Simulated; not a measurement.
**SiH₃+ (singlet): correlated methods under varied settings at distance Si1–H3 = 1.472 Å**

Aim: run SiH₃+ (singlet) at one geometry under a spread of methods and options, and see what each costs and gives.

Method: the settings change from run to run; program: unnamed code, Gaussian basis.

26 further runs of the same task are left out: 6 for a known fault of the program, 1 for a mislabelled method, 15 that didn't finish, 4 set aside as unsound or not needed.

## Step 1: The geometry

The geometry derives from a PBE0/def2-TZVP stationary point (not a proven minimum). One bond is set to the value named and the two fragments are kept rigid.

4 atoms, charge 1, spin multiplicity 1.

Atoms are counted from 1 here; the program's logs count them from 0.

Bond lengths: Si1–H2 1.472 Å, Si1–H3 1.472 Å, Si1–H4 1.472 Å. Angles: H2–Si1–H3 120.0°, H2–Si1–H4 120.0°, H3–Si1–H4 120.0°.

## Step 2: CCSDT on UHF/6-31++G**

Contents of in.yaml:

```yaml
crystal:
  periodic: [false, false, false]
  atoms:
    - {symbol: Si, position_ang: [0.000000, 0.000000, 0.000000]}
    - {symbol: H, position_ang: [1.471943, 0.014227, -0.000096]}
    - {symbol: H, position_ang: [-0.748293, 1.267623, -0.002905]}
    - {symbol: H, position_ang: [-0.723650, -1.281850, 0.003001]}
basis:
  gaussian: {orbitals: "6-31++G**"}
total_charge: 1
magnetization: {spin_polarized: true, initial_magnetization: 0}
hamiltonian: {pseudopotentials: {relativity: scalar}}
correlation: {method: ccsdt, electrons: outside_noble_gas, diis_vectors: 2}
```

The run is started by

```
> dft run in.yaml --threads 1 --pin off --events-out ev --progress --plain --max-ram 2393MiB
```

Standard output:

```text
Functional definition: HF
  name "HF"
  cite "Fock, Z. Phys. 61, 126 (1930) doi:10.1007/BF01340294"
  parent pbe
  exchange = exact_x
  correlation = 0
669 factors; integrals over basis functions are off by at most 1.3e-7 eV
mean field evaluation 1: about -7914.8622 eV, gradient 5.7e0 eV
mean field evaluation 2: about -7914.8675 eV, gradient 5.7e0 eV
mean field evaluation 4: about -7915.2066 eV, gradient 1.1e-1 eV
mean field evaluation 8: about -7915.2067 eV, gradient 4.8e-6 eV
mean field -7915.20672924 eV, -290.8784821799 hartree, gradient 4.8e-6 eV, S^2 0.000000; 0 other end points of the search recorded, 0 dependent functions left out
5 core orbitals not correlated: weight in the atoms' cores, before any rotation towards them, 1.000 or more for the frozen orbitals, at most 0.000 for the correlated occupied ones
reference -7915.20672924 eV, -290.8784821799 hartree; 3, 3 occupied and 33, 33 virtual orbitals, 669 factors
second order -2.18939761 eV of doubles, -0.00000000 eV of singles
cycle   1  -2.61086416 eV  change   -4.2e-1 eV  update   4.8e-2
cycle   2  -2.81429575 eV  change   -2.0e-1 eV  update   1.9e-2
cycle   3  -2.82250522 eV  change   -8.2e-3 eV  update   4.6e-3
cycle   4  -2.82577144 eV  change   -3.3e-3 eV  update   1.6e-3
cycle   5  -2.82547682 eV  change    2.9e-4 eV  update   5.0e-4
cycle   6  -2.82516404 eV  change    3.1e-4 eV  update   2.1e-4
cycle   7  -2.82492020 eV  change    2.4e-4 eV  update   9.3e-5
cycle   8  -2.82486932 eV  change    5.1e-5 eV  update   3.2e-5
cycle   9  -2.82483572 eV  change    3.4e-5 eV  update   1.5e-5
cycle  10  -2.82482585 eV  change    9.9e-6 eV  update   6.1e-6
cycle  11  -2.82482255 eV  change    3.3e-6 eV  update   2.9e-6
cycle  12  -2.82482109 eV  change    1.5e-6 eV  update   1.6e-6
cycle  13  -2.82482082 eV  change    2.7e-7 eV  update   6.0e-7
Total energy: -7918.03155007 eV, -290.9822924303 hartree
Relativity: scalar
```

Wall time 3.3 s (1 thread of Intel Xeon Platinum 8259CL at 2.50GHz, shared host).

From the report: ⟨S²⟩ of the determinant 0.000 (pure singlet: 0.00); correlation -2.8248 eV; T1 0.009; largest double amplitude 0.05.

## Step 3: CCSD/cc-pVDZ

in.yaml: that of step 2 with these lines changed.

```diff
@@ -8,6 +8,8 @@
 basis:
-  gaussian: {orbitals: "6-31++G**"}
+  gaussian: {orbitals: cc-pVDZ}
 total_charge: 1
 magnetization: {spin_polarized: true, initial_magnetization: 0}
-hamiltonian: {pseudopotentials: {relativity: scalar}}
-correlation: {method: ccsdt, electrons: outside_noble_gas, diis_vectors: 2}
+hamiltonian: {xc: {name: r2SCAN}}
+correlation: {method: ccsd, electrons: valence}
+accuracy: high
+scf: {lower_state_search: off}
```

Launched as before.

Standard output:

```text
Functional definition: r2SCAN
  name "r2SCAN"
  cite "Furness, Kaplan, Ning, Perdew & Sun, J. Phys. Chem. Lett. 11, 8208 (2020) doi:10.1021/acs.jpclett.0c02405"
  cite "Furness, Kaplan, Ning, Perdew & Sun, J. Phys. Chem. Lett. 11, 9248 (2020) doi:10.1021/acs.jpclett.0c03077"
  parent r2scan
  parameter k0 = 0.174
  parameter k1 = 0.065
  parameter a1 = 4.9479
  exchange = r2scan_x(k0 = k0, k1 = k1, a1 = a1)
  correlation = r2scan_c
these checks for a lower state are left out or cut short: stability, starts, cluster_reference, orbital_swaps, neighbouring_geometries, increment
695 factors; integrals over basis functions are off by at most 3.7e-9 eV
mean field evaluation 1: about -7915.1760 eV, gradient 6.2e0 eV
mean field evaluation 2: about -7915.1555 eV, gradient 6.2e0 eV
mean field evaluation 4: about -7915.4824 eV, gradient 1.1e-1 eV
mean field evaluation 8: about -7915.4822 eV, gradient 1.0e-3 eV
mean field evaluation 16: about -7915.4822 eV, gradient 3.8e-8 eV
mean field -7915.48221811 eV, -290.8886062090 hartree, gradient 3.8e-8 eV, S^2 0.000000; 0 other end points of the search recorded, 0 dependent functions left out
5 core orbitals not correlated: weight in the atoms' cores, before any rotation towards them, 1.000 or more for the frozen orbitals, at most 0.000 for the correlated occupied ones
reference -7900.56706766 eV, -290.3404845397 hartree; 3, 3 occupied and 25, 25 virtual orbitals, 695 factors
second order -2.36092499 eV of doubles, -0.10074088 eV of singles
cycle   1  -2.92252167 eV  change   -4.6e-1 eV  update   4.5e-2
cycle   2  -3.08156837 eV  change   -1.6e-1 eV  update   1.4e-2
cycle   3  -3.08503654 eV  change   -3.5e-3 eV  update   2.4e-3
cycle   4  -3.08552168 eV  change   -4.9e-4 eV  update   6.9e-4
cycle   5  -3.08539787 eV  change    1.2e-4 eV  update   2.3e-4
cycle   6  -3.08536349 eV  change    3.4e-5 eV  update   4.8e-5
cycle   7  -3.08537980 eV  change   -1.6e-5 eV  update   9.5e-6
cycle   8  -3.08537888 eV  change    9.2e-7 eV  update   2.5e-6
cycle   9  -3.08537847 eV  change    4.1e-7 eV  update   6.8e-7
cycle  10  -3.08537865 eV  change   -1.8e-7 eV  update   1.2e-7
cycle  11  -3.08537869 eV  change   -3.6e-8 eV  update   3.5e-8
cycle  12  -3.08537868 eV  change    8.8e-9 eV  update   1.4e-8
cycle  13  -3.08537828 eV  change    4.0e-7 eV  update   8.8e-8
cycle  14  -3.08537817 eV  change    1.2e-7 eV  update   3.0e-8
cycle  15  -3.08537815 eV  change    1.7e-8 eV  update   6.0e-9
cycle  16  -3.08537815 eV  change  -3.3e-10 eV  update   1.6e-9
cycle  17  -3.08537815 eV  change  -8.3e-10 eV  update  5.0e-10
cycle  18  -3.08537815 eV  change  -2.9e-10 eV  update  9.8e-11
Total energy: -7903.65244581 eV, -290.4538700954 hartree
Checks for a lower state left out: stability, starts, cluster_reference, orbital_swaps, neighbouring_geometries, increment
```

Wall time 4.2 s (1 thread of Intel Xeon Platinum 8259CL at 2.50GHz, shared host).

From the report: ⟨S²⟩ of the determinant 0.000 (pure singlet: 0.00); correlation -3.0854 eV; T1 0.015; largest double amplitude 0.05. The orbitals are Kohn-Sham ones, so correlation energy and T1 don't compare with those on Hartree-Fock orbitals.

## Step 4: CCSDT(Q) on UHF/STO-3G

in.yaml: that of step 3 with these lines changed.

```diff
@@ -8,8 +8,6 @@
 basis:
-  gaussian: {orbitals: cc-pVDZ}
+  gaussian: {orbitals: STO-3G}
 total_charge: 1
 magnetization: {spin_polarized: true, initial_magnetization: 0}
-hamiltonian: {xc: {name: r2SCAN}}
-correlation: {method: ccsd, electrons: valence}
-accuracy: high
-scf: {lower_state_search: off}
+correlation: {method: ccsdt_q, electrons: all, diis_vectors: 4}
+scf: {omitted_lower_state_checks: [cluster_reference]}
```

The command is unchanged.

Standard output:

```text
Functional definition: HF
  name "HF"
  cite "Fock, Z. Phys. 61, 126 (1930) doi:10.1007/BF01340294"
  parent pbe
  exchange = exact_x
  correlation = 0
these checks for a lower state are left out or cut short: cluster_reference
183 factors; integrals over basis functions are off by at most 2.3e-8 eV
mean field evaluation 1: about -7811.7439 eV, gradient 5.1e0 eV
mean field evaluation 2: about -7811.7308 eV, gradient 5.1e0 eV
mean field evaluation 4: about -7811.9816 eV, gradient 1.8e-1 eV
mean field evaluation 8: about -7811.9818 eV, gradient 5.1e-6 eV
mean field -7811.98176275 eV, -287.0850346298 hartree, gradient 5.1e-6 eV, S^2 0.000000; 0 other end points of the search recorded, 0 dependent functions left out
reference -7811.98176275 eV, -287.0850346298 hartree; 8, 8 occupied and 4, 4 virtual orbitals, 183 factors
second order -1.12074885 eV of doubles, -0.00000000 eV of singles
cycle   1  -1.45138481 eV  change   -3.3e-1 eV  update   4.9e-2
cycle   2  -1.65358895 eV  change   -2.0e-1 eV  update   2.0e-2
cycle   3  -1.65733024 eV  change   -3.7e-3 eV  update   3.2e-3
cycle   4  -1.66052502 eV  change   -3.2e-3 eV  update   1.2e-3
cycle   5  -1.66047436 eV  change    5.1e-5 eV  update   3.1e-4
cycle   6  -1.66034526 eV  change    1.3e-4 eV  update   6.6e-5
cycle   7  -1.66031385 eV  change    3.1e-5 eV  update   2.1e-5
cycle   8  -1.66032356 eV  change   -9.7e-6 eV  update   3.5e-6
cycle   9  -1.66032657 eV  change   -3.0e-6 eV  update   8.2e-7
cycle  10  -1.66032685 eV  change   -2.8e-7 eV  update   2.0e-7
perturbative correction -0.00074384 eV, -0.0000273357 hartree
Total energy: -7813.64283344 eV, -287.1460778517 hartree
Checks for a lower state left out: cluster_reference
```

Run time: 4 s. Hardware: 1 thread of Intel Xeon Platinum 8259CL at 2.50GHz, shared host.

From the report: ⟨S²⟩ of the determinant 0.000 (pure singlet: 0.00); correlation -1.6611 eV; T1 0.002; largest double amplitude 0.07.

## Step 5: CCSD/def2-SVPD

in.yaml: that of step 4 with these lines changed.

```diff
@@ -8,6 +8,9 @@
 basis:
-  gaussian: {orbitals: STO-3G}
+  gaussian: {orbitals: def2-SVPD}
 total_charge: 1
 magnetization: {spin_polarized: true, initial_magnetization: 0}
-correlation: {method: ccsdt_q, electrons: all, diis_vectors: 4}
-scf: {omitted_lower_state_checks: [cluster_reference]}
+hamiltonian: {xc: {name: B3LYP}}
+correlation: {method: ccsd, electrons: valence}
+accuracy: high
+scf: {lower_state_search: full}
+output: {forces: true}
```

Launched as before.

Standard output:

```text
Functional definition: B3LYP
  name "B3LYP"
  cite "Stephens, Devlin, Chabalowski & Frisch, J. Phys. Chem. 98, 11623 (1994) doi:10.1021/j100096a001"
  cite "Becke, Phys. Rev. A 38, 3098 (1988) doi:10.1103/PhysRevA.38.3098"
  cite "Lee, Yang & Parr, Phys. Rev. B 37, 785 (1988) doi:10.1103/PhysRevB.37.785"
  cite "Vosko, Wilk & Nusair, Can. J. Phys. 58, 1200 (1980) doi:10.1139/p80-159"
  parameter a0 = 0.2
  parameter ax = 0.72
  parameter ac = 0.81
  exchange = (1 - a0 - ax)*slater_x + ax*b88_x + a0*exact_x
  correlation = (1 - ac)*vwn_rpa_c + ac*lyp_c
890 factors; integrals over basis functions are off by at most 3.7e-9 eV
mean field evaluation 1: about -7914.3742 eV, gradient 6.8e0 eV
mean field evaluation 2: about -7914.3698 eV, gradient 6.8e0 eV
mean field evaluation 4: about -7914.7222 eV, gradient 1.3e-1 eV
mean field evaluation 8: about -7914.7221 eV, gradient 1.3e-4 eV
mean field evaluation 16: about -7914.7221 eV, gradient 5.6e-9 eV
mean field -7914.72212718 eV, -290.8606733825 hartree, gradient 5.6e-9 eV, S^2 0.000000; 0 other end points of the search recorded, 0 dependent functions left out
5 core orbitals not correlated: weight in the atoms' cores, before any rotation towards them, 1.000 or more for the frozen orbitals, at most 0.000 for the correlated occupied ones
reference -7898.12842731 eV, -290.2508661601 hartree; 3, 3 occupied and 40, 40 virtual orbitals, 890 factors
second order -2.44203986 eV of doubles, -0.10689637 eV of singles
cycle   1  -3.00750307 eV  change   -4.6e-1 eV  update   4.5e-2
cycle   2  -3.16589759 eV  change   -1.6e-1 eV  update   1.4e-2
cycle   3  -3.16939696 eV  change   -3.5e-3 eV  update   2.4e-3
cycle   4  -3.16978399 eV  change   -3.9e-4 eV  update   7.0e-4
cycle   5  -3.16965807 eV  change    1.3e-4 eV  update   2.2e-4
cycle   6  -3.16961867 eV  change    3.9e-5 eV  update   5.5e-5
cycle   7  -3.16963251 eV  change   -1.4e-5 eV  update   1.3e-5
cycle   8  -3.16963501 eV  change   -2.5e-6 eV  update   3.5e-6
cycle   9  -3.16963387 eV  change    1.1e-6 eV  update   8.7e-7
cycle  10  -3.16963418 eV  change   -3.1e-7 eV  update   2.6e-7
cycle  11  -3.16963417 eV  change    7.7e-9 eV  update   6.3e-8
cycle  12  -3.16963415 eV  change    1.6e-8 eV  update   2.0e-8
cycle  13  -3.16963415 eV  change    2.7e-9 eV  update   1.1e-8
cycle  14  -3.16963399 eV  change    1.7e-7 eV  update   8.0e-8
cycle  15  -3.16963394 eV  change    4.7e-8 eV  update   2.9e-8
cycle  16  -3.16963393 eV  change    1.0e-8 eV  update   5.8e-9
cycle  17  -3.16963393 eV  change    3.6e-9 eV  update   1.6e-9
cycle  18  -3.16963392 eV  change    1.1e-9 eV  update  4.2e-10
cycle  19  -3.16963392 eV  change   8.2e-11 eV  update  1.5e-10
the calculation of the forces begins
Total energy: -7901.29806124 eV, -290.3673480583 hartree
Atom 0 at     0.000000     0.000000     0.000000 Å, force     0.000002     0.000000    -0.000000 eV/Å
Atom 1 at     1.471943     0.014227    -0.000096 Å, force    -0.055267    -0.000534     0.000004 eV/Å
Atom 2 at    -0.748293     1.267623    -0.002905 Å, force     0.028095    -0.047594     0.000109 eV/Å
Atom 3 at    -0.723650    -1.281850     0.003001 Å, force     0.027170     0.048128    -0.000113 eV/Å
Dipole moment:     0.000000     0.000000    -0.000000 e Å
```

It took 9.5 s on 1 thread of Intel Xeon Platinum 8259CL at 2.50GHz, shared host; peak memory 0.25 GiB.

From the report: ⟨S²⟩ of the determinant 0.000 (pure singlet: 0.00); correlation -3.1696 eV; T1 0.015; largest double amplitude 0.05. The orbitals are Kohn-Sham ones, so correlation energy and T1 don't compare with those on Hartree-Fock orbitals.

## Step 6: The runs in one table

Where basis and cores are those of an earlier FCI/cc-pVDZ run (-7903.7444 eV), and the state is the same kind, the miss against it is given.

```
                                  level         correlated  functions  energy (eV)  from FCI (meV)   time
CCSDT on UHF/6-31++G** (relativity set)  outside noble gas         41   -7918.0316                  3.3 s
      CCSD/cc-pVDZ (on r2SCAN orbitals)            valence         33   -7903.6524            92.0  4.2 s
                 CCSDT(Q) on UHF/STO-3G                all         12   -7813.6428                    4 s
     CCSD/def2-SVPD (on B3LYP orbitals)            valence         48   -7901.2981                  9.5 s
```

## Step 7: Results

| quantity | value |
| --- | --- |
| runs | 4 |
| quickest | CCSDT on UHF/6-31++G** (relativity set), 3.3 s |
| slowest | CCSD/def2-SVPD (on B3LYP orbitals), 9.5 s |

What this shows: Total energies in different bases, with other cores or another treatment of relativity can't be set against each other. CCSD/def2-SVPD (on B3LYP orbitals) took 3 times as long as CCSDT on UHF/6-31++G** (relativity set); the jobs differ in more than the method. Cores frozen from Kohn-Sham orbitals shift the total energy.
